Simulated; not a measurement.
# SiPH (singlet): from Hartree-Fock to the top rungs at distance Si1–H3 = 1.609 Å, 6-31G, part 2 of 2

Gaussian basis; 6-31G, core rule «outside noble gas», up to 10 orbitals frozen. Earlier steps stand in the parts before.

### 13 CASSCF and MRCISD+Q, 10 electrons in 9 orbitals

Input file in.yaml:

```yaml
crystal:
  periodic: [false, false, false]
  atoms:
    - {symbol: Si, position_ang: [0.000000, 0.000000, 0.111800]}
    - {symbol: P, position_ang: [0.000000, 0.000000, -1.832600]}
    - {symbol: H, position_ang: [0.000000, 0.000000, 1.720800]}
basis:
  gaussian: {orbitals: 6-31G}
correlation: {method: fic_mrcisd_q, electrons: outside_noble_gas, active_space: {window: {electrons: 10, orbitals: 9}, shells: [{species: H, l: s, shell: 1}, {species: P, l: s, shell: 3}, {species: P, l: p, shell: 3}, {species: Si, l: s, shell: 3}, {species: Si, l: p, shell: 3}]}}
```

The run is started by

```sh
> dft run in.yaml --threads 1 --pin off --events-out ev --progress --plain --max-ram 2393MiB
```

Standard output (excerpt; [...] marks lines left out):

```text
Functional definition: HF
  name "HF"
  cite "Fock, Z. Phys. 61, 126 (1930) doi:10.1007/BF01340294"
  parent pbe
[...]
543 factors; integrals over basis functions are off by at most 4.0e-8 eV
[...]
mean field -17145.08264378 eV, -630.0701658044 hartree, gradient 2.3e-6 eV, S^2 0.000000; 0 other end points of the search recorded, 0 dependent functions left out; unrestricted orbitals would lower it
reference -17145.08264378 eV, -630.0701658044 hartree; 15, 15 occupied and 13, 13 virtual orbitals, 543 factors
state -17148.34999095 eV, -630.1902385981 hartree
contracted CI cycle   1: correlation 0.00000000 eV, 0.0000000000 hartree, residual 5.89e0 eV
contracted CI cycle   2: correlation -0.83320121 eV, -0.0306195796 hartree, residual 1.23e0 eV
contracted CI cycle   3: correlation -0.86789011 eV, -0.0318943734 hartree, residual 2.79e-1 eV
contracted CI cycle   4: correlation -0.86973620 eV, -0.0319622159 hartree, residual 7.52e-2 eV
contracted CI cycle   5: correlation -0.86984663 eV, -0.0319662740 hartree, residual 2.02e-2 eV
contracted CI cycle   6: correlation -0.86985440 eV, -0.0319665598 hartree, residual 5.33e-3 eV
contracted CI cycle   7: correlation -0.86985496 eV, -0.0319665803 hartree, residual 1.30e-3 eV
state -17148.34999095 eV, -630.1902385981 hartree; corrected -17149.24090946 eV, -630.2229792497 hartree
Total energy: -17149.24090946 eV, -630.2229792497 hartree
Checks for a lower state left out: starts, orbital_swaps
```

Run time: 16 s. Hardware: 1 thread of Intel Xeon at 2.50GHz, shared host; peak memory 0.33 GiB.

From the report: 4,076 determinants; active occupations 1.99, 1.96, 1.95, 1.90, 1.90, 0.11, 0.11, 0.07, 0.02.

### 14 CASSCF and NEVPT2, 10 electrons in 9 orbitals

Input file in.yaml:

```yaml
crystal:
  periodic: [false, false, false]
  atoms:
    - {symbol: Si, position_ang: [0.000000, 0.000000, 0.111800]}
    - {symbol: P, position_ang: [0.000000, 0.000000, -1.832600]}
    - {symbol: H, position_ang: [0.000000, 0.000000, 1.720800]}
basis:
  gaussian: {orbitals: 6-31G}
correlation: {method: sc_nevpt2, electrons: outside_noble_gas, active_space: {window: {electrons: 10, orbitals: 9}, shells: [{species: H, l: s, shell: 1}, {species: P, l: s, shell: 3}, {species: P, l: p, shell: 3}, {species: Si, l: s, shell: 3}, {species: Si, l: p, shell: 3}]}}
```

Launched as before.

Standard output:

```text
Functional definition: HF
  name "HF"
  cite "Fock, Z. Phys. 61, 126 (1930) doi:10.1007/BF01340294"
  parent pbe
  exchange = exact_x
  correlation = 0
543 factors; integrals over basis functions are off by at most 4.0e-8 eV
mean field evaluation 1: about -17143.7317 eV, gradient 1.7e1 eV
mean field evaluation 2: about -17143.7359 eV, gradient 1.7e1 eV
mean field evaluation 4: about -17145.0609 eV, gradient 1.3e0 eV
mean field evaluation 8: about -17145.0826 eV, gradient 3.6e-2 eV
mean field -17145.08264378 eV, -630.0701658044 hartree, gradient 2.3e-6 eV, S^2 0.000000; 0 other end points of the search recorded, 0 dependent functions left out; unrestricted orbitals would lower it
reference -17145.08264378 eV, -630.0701658044 hartree; 15, 15 occupied and 13, 13 virtual orbitals, 543 factors
state -17148.34999095 eV, -630.1902385981 hartree
state -17148.34999095 eV, -630.1902385981 hartree; corrected -17148.98905844 eV, -630.2137238953 hartree
Total energy: -17148.98905844 eV, -630.2137238953 hartree
Checks for a lower state left out: starts, orbital_swaps
```

It took 9.6 s on 1 thread of Intel Xeon at 2.50GHz, shared host.

From the report: 4,076 determinants; active occupations 1.99, 1.96, 1.95, 1.90, 1.90, 0.11, 0.11, 0.07, 0.02.

### 15 Full CI

Input file in.yaml:

```yaml
crystal:
  periodic: [false, false, false]
  atoms:
    - {symbol: Si, position_ang: [0.000000, 0.000000, 0.111800]}
    - {symbol: P, position_ang: [0.000000, 0.000000, -1.832600]}
    - {symbol: H, position_ang: [0.000000, 0.000000, 1.720800]}
basis:
  gaussian: {orbitals: 6-31G}
correlation: {method: fci, electrons: outside_noble_gas}
```

Same command.

Standard output:

```text
Functional definition: HF
  name "HF"
  cite "Fock, Z. Phys. 61, 126 (1930) doi:10.1007/BF01340294"
  parent pbe
  exchange = exact_x
  correlation = 0
543 factors; integrals over basis functions are off by at most 4.0e-8 eV
mean field evaluation 1: about -17143.7317 eV, gradient 1.7e1 eV
mean field evaluation 2: about -17143.7359 eV, gradient 1.7e1 eV
mean field evaluation 4: about -17145.0609 eV, gradient 1.3e0 eV
mean field evaluation 8: about -17145.0826 eV, gradient 3.6e-2 eV
mean field -17145.08264378 eV, -630.0701658044 hartree, gradient 2.3e-6 eV, S^2 0.000000; 0 other end points of the search recorded, 0 dependent functions left out; unrestricted orbitals would lower it
mean field evaluation 16: about -17145.3405 eV, gradient 1.4e0 eV
10 core orbitals not correlated: weight in the atoms' cores, before any rotation towards them, 1.000 or more for the frozen orbitals, at most 0.000 for the correlated occupied ones
reference -17145.08264378 eV, -630.0701658044 hartree; 5, 5 occupied and 13, 13 virtual orbitals, 543 factors
state -17149.24640475 eV, -630.2231811980 hartree
Total energy: -17149.24640475 eV, -630.2231811980 hartree
```

It took 5.1 min on 1 thread of Intel Xeon at 2.50GHz, shared host; peak memory 1.2 GiB.

From the report: 18,367,552 determinants, symmetry A1.

### 16 Natural occupations

Natural occupations of the FCI state about the gap (report; correlated orbitals 1 to 10): 1.983, 1.953, 1.938, 1.888, 1.888, 0.110, 0.110, 0.075, 0.019, 0.009. The count of effectively unpaired electrons, Σ n²(2 − n)², is 0.22; a single determinant of this spin has 0.

### 17 The ladder

The yardstick is full CI for this spin, exact in this basis with these frozen cores. Rows without a time come out of other runs: HF, MP2 and CCSD of CCSD(T), CCSDT of CCSDT(Q), CASSCF and MRCISD of the multireference runs. The times of RCCSD(T) include forces.

Differences are taken before rounding.

```tsv
method	energy from the lowest RHF (meV)	from FCI (meV)	time
RHF	0.0	+4163.9	
UHF	-293.1	+3870.8	2.6 s
RMP2	-3636.0	+527.9	
CISD	-3605.3	+558.6	2.5 s
RCCSD	-3970.0	+193.9	
RCCSD(T)	-4108.5	+55.4	2.3 s
BCCD(T)	-4109.9	+54.0	2.6 s
RCCSDT	-4127.2	+36.7	
CISDTQ	-4118.7	+45.2	9.1 s
RCCSDT(Q)	-4163.6	+0.3	5.5 s
RCCSDTQ	-4158.8	+5.1	25 s
CASSCF pair	-611.9	+3552.0	
NEVPT2 pair	-3567.2	+596.7	2.3 s
MRCISD pair	-3727.6	+436.2	
MRCISD+Q pair	-4085.2	+78.7	2.5 s
CASSCF valence	-3267.5	+896.4	
NEVPT2 valence	-3906.5	+257.3	9.6 s
MRCISD valence	-4137.3	+26.6	
MRCISD+Q valence	-4158.4	+5.5	16 s
FCI	-4163.9	0	5.1 min
```

Among the levels timed on like hardware and quicker than the yardstick, those that no quicker one beats, quickest first: RCCSD(T) (2.3 s, +55.4 meV); BCCD(T) (2.6 s, +54.0 meV); RCCSDT(Q) (5.5 s, +0.3 meV).

Not comparable, so not listed: CCSD(T) on UHF; CCSDT(Q) on UHF (they don't share determinant, frozen orbitals or solution with the rows shown, or repeat one).

### 18 Outcome

The summary covers parts 1 to 2.

```
                         quantity                                                         value
         FCI below the RHF energy                                                    -4.1639 eV
                    RMP2 from FCI                                                    +527.9 meV
                   RCCSD from FCI                                                    +193.9 meV
                RCCSD(T) from FCI                                                     +55.4 meV
               RCCSDT(Q) from FCI                                                      +0.3 meV
             NEVPT2 pair from FCI                                                    +596.7 meV
           MRCISD+Q pair from FCI                                                     +78.7 meV
          NEVPT2 valence from FCI                                                    +257.3 meV
levels within 1 kcal/mol (43 meV)  RCCSDT, RCCSDT(Q), RCCSDTQ, MRCISD valence, MRCISD+Q valence
                    T1 diagnostic                                                         0.020
   effectively unpaired electrons                                                          0.22
```

RCCSD(T) misses by +55.4 meV, 1.3 % of the correlation energy. The occupations show some static correlation. Of the multireference levels listed MRCISD+Q valence comes nearest in total energy (+5.5 meV), which doesn't show that its space is the better one. These misses are within one basis, not against nature.

RCCSDT(Q) reaches 0.3 meV from the reference in 5.5 s, where FCI took 5.1 min; the quickest level in the cost chart, RCCSD(T), takes 2.3 s and misses by 55.4 meV.
